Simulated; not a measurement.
# CHP (singlet): correlated methods under varied settings at distance C1–H3 = 0.861 Å

What do other methods and options give for CHP (singlet) at this geometry, and how long do they take?

Computed with an electronic-structure code, Gaussian basis. Level: the settings change from run to run.

17 further runs of the same task are left out: 14 that didn't finish, 3 set aside as unsound or not needed. Runs told in other sessions of the task aren't counted.

### 1 What is computed

The geometry derives from a PBE0/def2-TZVP stationary point (not a proven minimum). One bond is set to the value named and the two fragments are kept rigid.

3 atoms, charge 0, spin multiplicity 1.

Atoms are counted from 1 here; the program's logs count them from 0.

Bond lengths: C1–P2 1.531 Å, C1–H3 0.861 Å. Angles: P2–C1–H3 180.0°.

Coordinates:

```xyz
3

C     0.0000    0.0000    0.2232
P     0.0000    0.0000   -1.3074
H     0.0000    0.0000    1.0842
```

### 2 NEVPT4(SD)(2,4)/6-31G

in.yaml reads:

```yaml
crystal:
  periodic: [false, false, false]
  atoms:
    - {symbol: C, position_ang: [0.000000, 0.000000, 0.223200]}
    - {symbol: P, position_ang: [0.000000, 0.000000, -1.307400]}
    - {symbol: H, position_ang: [0.000000, 0.000000, 1.084200]}
basis:
  gaussian: {orbitals: 6-31G, point_charges: [{charge: 0.50, position_ang: [4.191, 0.267, -0.467]}]}
correlation: {method: fic_nevpt4_sd, electrons: all, active_space: {window: {electrons: 2, orbitals: 4}}}
```

On the command line:

```console
> dft run in.yaml --threads 1 --pin off --events-out ev --progress --plain --max-ram 2393MiB
```

Output:

```text
Functional definition: HF
  name "HF"
  cite "Fock, Z. Phys. 61, 126 (1930) doi:10.1007/BF01340294"
  parent pbe
  exchange = exact_x
  correlation = 0
299 factors; integrals over basis functions are off by at most 2.5e-4 eV
mean field evaluation 1: about -10312.4126 eV, gradient 1.7e1 eV
mean field evaluation 2: about -10312.4172 eV, gradient 1.7e1 eV
mean field evaluation 4: about -10313.3096 eV, gradient 2.1e0 eV
mean field evaluation 8: about -10313.3294 eV, gradient 7.5e-3 eV
mean field -10313.32939693 eV, -379.0078647116 hartree, gradient 2.2e-6 eV, S^2 0.000000; 0 other end points of the search recorded, 0 dependent functions left out; unrestricted orbitals would lower it
reference -10313.32939693 eV, -379.0078647116 hartree; 11, 11 occupied and 13, 13 virtual orbitals, 299 factors
state -10314.12930528 eV, -379.0372608010 hartree
state -10314.12930528 eV, -379.0372608010 hartree; corrected -10318.09762160 eV, -379.1830937359 hartree
Total energy: -10318.09762160 eV, -379.1830937359 hartree
```

It took 1.1 s on 1 thread of Arm Neoverse V1, shared host.

From the report: 16 determinants; active occupations 1.90, 0.10, 0.00, 0.00.

### 3 BCCD on RHF/6-31G*

in.yaml reads:

```yaml
crystal:
  periodic: [false, false, false]
  atoms:
    - {symbol: C, position_ang: [0.000000, 0.000000, 0.223200]}
    - {symbol: P, position_ang: [0.000000, 0.000000, -1.307400]}
    - {symbol: H, position_ang: [0.000000, 0.000000, 1.084200]}
basis:
  gaussian: {orbitals: "6-31G*"}
magnetization: {spin_polarized: false}
correlation: {method: bccd, electrons: valence, diis_vectors: 1}
```

Same command.

Output, shortened:

```text
Functional definition: HF
  name "HF"
  cite "Fock, Z. Phys. 61, 126 (1930) doi:10.1007/BF01340294"
  parent pbe
[...]
344 factors; integrals over basis functions are off by at most 6.8e-4 eV
[...]
mean field -10314.65151485 eV, -379.0564516488 hartree, gradient 1.4e-6 eV, S^2 0.000000; 0 other end points of the search recorded, 0 dependent functions left out; unrestricted orbitals would lower it
6 core orbitals not correlated: weight in the atoms' cores, before any rotation towards them, 1.000 or more for the frozen orbitals, at most 0.000 for the correlated occupied ones
reference -10314.65151485 eV, -379.0564516488 hartree; 5, 5 occupied and 25, 25 virtual orbitals, 344 factors
second order -6.43693294 eV of doubles, -0.00000000 eV of singles
cycle   1  -6.47002402 eV  change   -3.3e-2 eV  update   8.7e-2
[...]
cycle  21  -6.80174838 eV  change   -2.6e-6 eV  update   3.0e-6
Total energy: -10321.45326323 eV, -379.3064112914 hartree
```

Run time: 0.51 s. Hardware: 1 thread of Arm Neoverse V1, shared host.

From the report: correlation -6.8017 eV; largest double amplitude 0.12.

### 4 NEVPT4(SD)(4,5)/6-31G

in.yaml reads:

```yaml
crystal:
  periodic: [false, false, false]
  atoms:
    - {symbol: C, position_ang: [0.000000, 0.000000, 0.223200]}
    - {symbol: P, position_ang: [0.000000, 0.000000, -1.307400]}
    - {symbol: H, position_ang: [0.000000, 0.000000, 1.084200]}
basis:
  gaussian: {orbitals: 6-31G, fitting: {mean_field: def2-universal-jkfit}}
correlation: {method: fic_nevpt4_sd, electrons: outside_noble_gas, active_space: {window: {electrons: 4, orbitals: 5}}}
accuracy: high
```

The command is unchanged.

Output:

```text
Functional definition: HF
  name "HF"
  cite "Fock, Z. Phys. 61, 126 (1930) doi:10.1007/BF01340294"
  parent pbe
  exchange = exact_x
  correlation = 0
221 factors; integrals over basis functions are off by at most 8.1e-3 eV
mean field evaluation 1: about -10312.3939 eV, gradient 1.7e1 eV
mean field evaluation 2: about -10312.6982 eV, gradient 1.5e1 eV
mean field evaluation 4: about -10313.2982 eV, gradient 3.8e-1 eV
mean field evaluation 8: about -10313.2987 eV, gradient 3.0e-9 eV
mean field -10313.29865739 eV, -379.0067350540 hartree, gradient 3.0e-9 eV, S^2 0.000000; 0 other end points of the search recorded, 0 dependent functions left out; unrestricted orbitals would lower it
reference -10313.29865739 eV, -379.0067350540 hartree; 11, 11 occupied and 13, 13 virtual orbitals, 221 factors
state -10315.41130576 eV, -379.0843734497 hartree
state -10315.41130576 eV, -379.0843734497 hartree; corrected -10318.02929421 eV, -379.1805827509 hartree
Total energy: -10318.02929421 eV, -379.1805827509 hartree
```

Wall time 1.1 s (1 thread of Arm Neoverse V1, shared host).

From the report: 100 determinants; active occupations 1.91, 1.90, 0.09, 0.09, 0.00.

### 5 NEVPT4(SD)(4,2)/6-31G

in.yaml reads:

```yaml
crystal:
  periodic: [false, false, false]
  atoms:
    - {symbol: C, position_ang: [0.000000, 0.000000, 0.223200]}
    - {symbol: P, position_ang: [0.000000, 0.000000, -1.307400]}
    - {symbol: H, position_ang: [0.000000, 0.000000, 1.084200]}
basis:
  gaussian: {orbitals: 6-31G}
correlation: {method: fic_nevpt4_sd, electrons: valence, active_space: {window: {electrons: 4, orbitals: 2}}}
```

Launched as before.

Output:

```text
Functional definition: HF
  name "HF"
  cite "Fock, Z. Phys. 61, 126 (1930) doi:10.1007/BF01340294"
  parent pbe
  exchange = exact_x
  correlation = 0
299 factors; integrals over basis functions are off by at most 2.5e-4 eV
mean field evaluation 1: about -10312.3907 eV, gradient 1.7e1 eV
mean field evaluation 2: about -10312.3953 eV, gradient 1.7e1 eV
mean field evaluation 4: about -10313.2796 eV, gradient 2.1e0 eV
mean field evaluation 8: about -10313.2993 eV, gradient 7.3e-3 eV
mean field -10313.29928932 eV, -379.0067582772 hartree, gradient 2.1e-6 eV, S^2 0.000000; 0 other end points of the search recorded, 0 dependent functions left out; unrestricted orbitals would lower it
reference -10313.29928932 eV, -379.0067582772 hartree; 11, 11 occupied and 13, 13 virtual orbitals, 299 factors
state -10313.29928932 eV, -379.0067582772 hartree
state -10313.29928932 eV, -379.0067582772 hartree; corrected -10317.80228880 eV, -379.1722404559 hartree
WARN: 2 active orbitals are nearly empty or full. The corrections depend on them more than the energy does, and are more stable in an active space without them
Total energy: -10317.80228880 eV, -379.1722404559 hartree
```

Wall time 0.3 s (1 thread of Arm Neoverse V1, shared host).

From the report: 1 determinant; active occupations 2.00, 2.00. The report marks this result as in doubt.

### 6 NEVPT2(8,6)/6-31G

in.yaml reads:

```yaml
crystal:
  periodic: [false, false, false]
  atoms:
    - {symbol: C, position_ang: [0.000000, 0.000000, 0.223200]}
    - {symbol: P, position_ang: [0.000000, 0.000000, -1.307400]}
    - {symbol: H, position_ang: [0.000000, 0.000000, 1.084200]}
basis:
  gaussian: {orbitals: 6-31G, point_charges: [{charge: -0.50, position_ang: [3.702, 0.247, -0.250]}]}
correlation: {method: sc_nevpt2, electrons: all, active_space: {window: {electrons: 8, orbitals: 6}, states: [{multiplicity: 1, weights: [1, 0.5]}, {multiplicity: 3, weights: [1]}]}}
accuracy: high
output: {forces: true}
```

Launched as before.

Output, shortened:

```text
Functional definition: HF
  name "HF"
  cite "Fock, Z. Phys. 61, 126 (1930) doi:10.1007/BF01340294"
  parent pbe
[...]
509 factors; integrals over basis functions are off by at most 3.8e-9 eV
[...]
mean field -10313.29698076 eV, -379.0066734392 hartree, gradient 2.5e-8 eV, S^2 0.000000; 0 other end points of the search recorded, 0 dependent functions left out; unrestricted orbitals would lower it
reference -10313.29698076 eV, -379.0066734392 hartree; 11, 11 occupied and 13, 13 virtual orbitals, 509 factors
state -10315.42175510 eV, -379.0847574558 hartree
state -10309.55093112 eV, -378.8690086539 hartree
state -10315.42175510 eV, -379.0847574558 hartree; corrected -10317.72020317 eV, -379.1692238647 hartree
state -10309.55093112 eV, -378.8690086539 hartree; corrected -10311.77956676 eV, -378.9509095030 hartree
state -10311.63870435 eV, -378.9457329049 hartree
state -10311.63870435 eV, -378.9457329049 hartree; corrected -10313.89679612 eV, -379.0287162470 hartree
[...]
Total energy: -10315.00271307 eV, -379.0693579453 hartree
Atom 0 at     0.000000     0.000000     0.223200 Å, force    -0.116731    -0.007788    -8.216877 eV/Å
Atom 1 at     0.000000     0.000000    -1.307400 Å, force     0.047291     0.003155    -7.850291 eV/Å
Atom 2 at     0.000000     0.000000     1.084200 Å, force     0.104247     0.006955    16.058026 eV/Å
Dipole moment:     0.079615     0.005312     0.245240 e Å
```

Wall time 1.4 s (1 thread of Arm Neoverse V1, shared host).

From the report: 225 determinants; active occupations (of the averaged states) 2.00, 1.99, 1.68, 1.58, 0.43, 0.31.

### 7 NEVPT4(SD)(4,2)/6-31G

in.yaml reads:

```yaml
crystal:
  periodic: [false, false, false]
  atoms:
    - {symbol: C, position_ang: [0.000000, 0.000000, 0.223200]}
    - {symbol: P, position_ang: [0.000000, 0.000000, -1.307400]}
    - {symbol: H, position_ang: [0.000000, 0.000000, 1.084200]}
basis:
  gaussian: {orbitals: 6-31G}
correlation: {method: fic_nevpt4_sd, electrons: all, active_space: {window: {electrons: 4, orbitals: 2}}}
scf: {lower_state_search: off}
```

Launched as before.

Output, shortened:

```text
Functional definition: HF
  name "HF"
  cite "Fock, Z. Phys. 61, 126 (1930) doi:10.1007/BF01340294"
  parent pbe
[...]
299 factors; integrals over basis functions are off by at most 2.5e-4 eV
[...]
mean field -10313.29928932 eV, -379.0067582772 hartree, gradient 2.1e-6 eV, S^2 0.000000; 0 other end points of the search recorded, 0 dependent functions left out
reference -10313.29928932 eV, -379.0067582772 hartree; 11, 11 occupied and 13, 13 virtual orbitals, 299 factors
state -10313.29928932 eV, -379.0067582772 hartree
state -10313.29928932 eV, -379.0067582772 hartree; corrected -10317.92982316 eV, -379.1769272571 hartree
WARN: 2 active orbitals are nearly empty or full. The corrections depend on them more than the energy does, and are more stable in an active space without them
Total energy: -10317.92982316 eV, -379.1769272571 hartree
Checks for a lower state left out: stability, starts, cluster_reference, orbital_swaps, neighbouring_geometries, increment
```

Run time: 0.33 s. Hardware: 1 thread of Arm Neoverse V1, shared host.

From the report: 1 determinant; active occupations 2.00, 2.00. The report marks this result as in doubt.

### 8 NEVPT4(SD)(8,4)/6-31G

in.yaml, as its differences from that of step 7:

```diff
@@ -8,3 +8,2 @@
   gaussian: {orbitals: 6-31G}
-correlation: {method: fic_nevpt4_sd, electrons: all, active_space: {window: {electrons: 4, orbitals: 2}}}
-scf: {lower_state_search: off}
+correlation: {method: fic_nevpt4_sd, electrons: valence, active_space: {window: {electrons: 8, orbitals: 4}}}
```

Same command.

Output:

```text
Functional definition: HF
  name "HF"
  cite "Fock, Z. Phys. 61, 126 (1930) doi:10.1007/BF01340294"
  parent pbe
  exchange = exact_x
  correlation = 0
299 factors; integrals over basis functions are off by at most 2.5e-4 eV
mean field evaluation 1: about -10312.3907 eV, gradient 1.7e1 eV
mean field evaluation 2: about -10312.3953 eV, gradient 1.7e1 eV
mean field evaluation 4: about -10313.2796 eV, gradient 2.1e0 eV
mean field evaluation 8: about -10313.2993 eV, gradient 7.3e-3 eV
mean field -10313.29928932 eV, -379.0067582772 hartree, gradient 2.1e-6 eV, S^2 0.000000; 0 other end points of the search recorded, 0 dependent functions left out; unrestricted orbitals would lower it
reference -10313.29928932 eV, -379.0067582772 hartree; 11, 11 occupied and 13, 13 virtual orbitals, 299 factors
state -10313.29928932 eV, -379.0067582772 hartree
state -10313.29928932 eV, -379.0067582772 hartree; corrected -10317.76310008 eV, -379.1708002969 hartree
WARN: 4 active orbitals are nearly empty or full. The corrections depend on them more than the energy does, and are more stable in an active space without them
Total energy: -10317.76310008 eV, -379.1708002969 hartree
```

Wall time 0.57 s (1 thread of Arm Neoverse V1, shared host).

From the report: 1 determinant; active occupations 2.00, 2.00, 2.00, 2.00. The report marks this result as in doubt.

### 9 MRCISD+Q(relaxed)(8,7)/6-31G

in.yaml, as its differences from that of step 8:

```diff
@@ -8,2 +8,2 @@
   gaussian: {orbitals: 6-31G}
-correlation: {method: fic_nevpt4_sd, electrons: valence, active_space: {window: {electrons: 8, orbitals: 4}}}
+correlation: {method: fic_mrcisd_q_relaxed, electrons: all, active_space: {window: {electrons: 8, orbitals: 7}}}
```

Same command.

Output, shortened:

```text
Functional definition: HF
  name "HF"
  cite "Fock, Z. Phys. 61, 126 (1930) doi:10.1007/BF01340294"
  parent pbe
[...]
299 factors; integrals over basis functions are off by at most 2.5e-4 eV
[...]
mean field -10313.29928932 eV, -379.0067582772 hartree, gradient 2.1e-6 eV, S^2 0.000000; 0 other end points of the search recorded, 0 dependent functions left out; unrestricted orbitals would lower it
reference -10313.29928932 eV, -379.0067582772 hartree; 11, 11 occupied and 13, 13 virtual orbitals, 299 factors
state -10316.39747848 eV, -379.1206146287 hartree
contracted CI cycle   1: correlation 0.00000000 eV, 0.0000000000 hartree, residual 1.22e1 eV
contracted CI cycle   2: correlation -1.70343239 eV, -0.0625999855 hartree, residual 2.54e0 eV
contracted CI cycle   3: correlation -1.77473098 eV, -0.0652201606 hartree, residual 7.27e-1 eV
contracted CI cycle   4: correlation -1.78132583 eV, -0.0654625169 hartree, residual 3.27e-1 eV
contracted CI cycle   5: correlation -1.78252400 eV, -0.0655065486 hartree, residual 1.40e-1 eV
contracted CI cycle   6: correlation -1.78277239 eV, -0.0655156769 hartree, residual 5.76e-2 eV
contracted CI cycle   7: correlation -1.78281561 eV, -0.0655172651 hartree, residual 2.67e-2 eV
contracted CI cycle   8: correlation -1.78282490 eV, -0.0655176067 hartree, residual 1.01e-2 eV
contracted CI cycle   9: correlation -1.78282633 eV, -0.0655176592 hartree, residual 3.89e-3 eV
contracted CI cycle  10: correlation -1.78282652 eV, -0.0655176663 hartree, residual 1.69e-3 eV
state -10316.39747848 eV, -379.1206146287 hartree; corrected -10318.23707694 eV, -379.1882186251 hartree
Total energy: -10318.23707694 eV, -379.1882186251 hartree
```

It took 2.2 s on 1 thread of Arm Neoverse V1, shared host.

From the report: 321 determinants; active occupations 1.99, 1.97, 1.91, 1.91, 0.09, 0.09, 0.03.

### 10 CASSCF(2,6)/6-31G

in.yaml, as its differences from that of step 9:

```diff
@@ -8,2 +8,2 @@
   gaussian: {orbitals: 6-31G}
-correlation: {method: fic_mrcisd_q_relaxed, electrons: all, active_space: {window: {electrons: 8, orbitals: 7}}}
+correlation: {active_space: {window: {electrons: 2, orbitals: 6}, states: [{multiplicity: 1, weights: [1, 0.5, 1, 1]}, {multiplicity: 3, weights: [1]}]}}
```

The command is unchanged.

Output:

```text
Functional definition: HF
  name "HF"
  cite "Fock, Z. Phys. 61, 126 (1930) doi:10.1007/BF01340294"
  parent pbe
  exchange = exact_x
  correlation = 0
495 factors; integrals over basis functions are off by at most 4.5e-8 eV
mean field evaluation 1: about -10312.3906 eV, gradient 1.7e1 eV
mean field evaluation 2: about -10312.3954 eV, gradient 1.7e1 eV
mean field evaluation 4: about -10313.2797 eV, gradient 2.1e0 eV
mean field evaluation 8: about -10313.2994 eV, gradient 7.3e-3 eV
mean field -10313.29936860 eV, -379.0067611906 hartree, gradient 2.1e-6 eV, S^2 0.000000; 0 other end points of the search recorded, 0 dependent functions left out
reference -10313.29936860 eV, -379.0067611906 hartree; 11, 11 occupied and 13, 13 virtual orbitals, 495 factors
state -10314.06475247 eV, -379.0348885289 hartree
state -10308.85018709 eV, -378.8432567860 hartree
state -10304.75220321 eV, -378.6926586562 hartree
state -10303.37514522 eV, -378.6420527082 hartree
state -10310.30740014 eV, -378.8968083778 hartree
Total energy: -10308.20546546 eV, -378.8195637031 hartree
```

It took 2.1 s on 1 thread of Arm Neoverse V1, shared host.

From the report: 36 determinants; active occupations (of the averaged states) 1.20, 0.46, 0.22, 0.11, 0.01, 0.00.

### 11 All runs side by side

Where basis and cores are those of an earlier FCI/6-31G run (-10318.1113 eV), and the records show the same count of frozen orbitals and kind of state, the miss against it is given; a blank cell means that this couldn't be shown. † marks a result that the program doubts.

```
                                                            level         correlated  functions  energy (eV)  from FCI (meV)    time
                    NEVPT4(SD)(2,4)/6-31G (beside a point charge)                all         24  -10318.0976                   1.1 s
                                               BCCD on RHF/6-31G*            valence         36  -10321.4533                  0.51 s
                                            NEVPT4(SD)(4,5)/6-31G  outside noble gas         24  -10318.0293            82.0   1.1 s
                                          NEVPT4(SD)(4,2)/6-31G †            valence         24  -10317.8023                   0.3 s
NEVPT2(8,6)/6-31G (mean of several states, beside a point charge)                all         24  -10315.0027                   1.4 s
                                          NEVPT4(SD)(4,2)/6-31G †                all         24  -10317.9298                  0.33 s
                                          NEVPT4(SD)(8,4)/6-31G †            valence         24  -10317.7631                  0.57 s
                                     MRCISD+Q(relaxed)(8,7)/6-31G                all         24  -10318.2371                   2.2 s
                       CASSCF(2,6)/6-31G (mean of several states)                            24  -10308.2055                   2.1 s
```

### 12 Outcome

| quantity | value |
| --- | --- |
| runs | 9 |
| quickest | NEVPT4(SD)(4,2)/6-31G †, 0.3 s |
| slowest | MRCISD+Q(relaxed)(8,7)/6-31G, 2.2 s |

What this shows: Total energies in different bases, with other cores or another treatment of relativity can't be set against each other. MRCISD+Q(relaxed)(8,7)/6-31G took 7 times as long as NEVPT4(SD)(4,2)/6-31G †; the jobs differ in more than the method.
